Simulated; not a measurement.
## MnCuAs: ordering temperature by several functionals

Input:

```cif
data_As2Cu2Mn2
_chemical_formula_sum 'Mn2 Cu2 As2'
_space_group_name_H-M_alt 'P4/nmm :1'
_space_group_IT_number 129
_space_group_name_Hall 'P 4ab 2ab -1ab'
_cell_length_a 3.69949
_cell_length_b 3.69949
_cell_length_c 6.40842
_cell_angle_alpha 90.000
_cell_angle_beta 90.000
_cell_angle_gamma 90.000
loop_
_space_group_symop_operation_xyz
  'x, y, z'
  '-y+1/2, x+1/2, z'
  '-x, -y, z'
  'y+1/2, -x+1/2, z'
  'x+1/2, -y+1/2, -z'
  '-y, -x, -z'
  '-x+1/2, y+1/2, -z'
  'y, x, -z'
  '-x+1/2, -y+1/2, -z'
  'y, -x, -z'
  'x+1/2, y+1/2, -z'
  '-y, x, -z'
  '-x, y, z'
  'y+1/2, x+1/2, z'
  'x, -y, z'
  '-y+1/2, -x+1/2, z'
loop_
_atom_site_label
_atom_site_type_symbol
_atom_site_symmetry_multiplicity
_atom_site_Wyckoff_symbol
_atom_site_fract_x
_atom_site_fract_y
_atom_site_fract_z
_atom_site_occupancy
Mn1 Mn 2 c 0.00000 0.50000 0.16402 1
Cu1 Cu 2 b 0.50000 0.50000 0.50000 1
As1 As 2 c 0.50000 0.00000 0.22375 1
```

All levels run on one cell, taken as given; the pressures of the states tabled below differ: LDA -12, PBE -1, PBEsol -7 GPa.

All runs by the program (plane waves, PAW, no spin-orbit coupling). Each level starts from the same collinear signs and may move once to an order that its couplings favour. T is the Tyablikov value of a classical Heisenberg model on couplings at constrained moments; it is listed only where the order reached is stable and of the measured type (ferro-, ferri- or compensated antiferromagnetic; the pattern itself was not checked), and not for crystals whose measured order is non-collinear or of long period.

```json
[
 {"level": "LDA", "largest site moment (μB, in a sphere of 0.41 times the shortest bond)": "3.21", "state reached": "antiferromagnetic (compensated), metal", "T (K)": "660", "rough cost of the first couplings against PBE (one kind of shared host)": "within a factor of 2"},
 {"level": "PBE", "largest site moment (μB, in a sphere of 0.41 times the shortest bond)": "[?]", "state reached": "antiferromagnetic (compensated), metal", "T (K)": "660", "rough cost of the first couplings against PBE (one kind of shared host)": "1"},
 {"level": "PBEsol", "largest site moment (μB, in a sphere of 0.41 times the shortest bond)": "3.34", "state reached": "antiferromagnetic (compensated), metal", "T (K)": "670", "rough cost of the first couplings against PBE (one kind of shared host)": "within a factor of 2"}
]
```

Task: Some entries are withheld; supply them.

Result: 
- PBE, largest site moment (μB, in a sphere of 0.41 times the shortest bond): 3.37

Task: How do these compare with the measured Néel temperature?

Result: Measured: 480 K (measured; V. Baltz, A. Manchon, M. Tsoi et al., Reviews of Modern Physics (2018), arXiv:1606.04284). LDA gives 1.4 times that; PBE gives 1.4 times that; PBEsol gives 1.4 times that. Classical moments lower the value against quantum spins, most for small spins.

The program is a first-principles code.
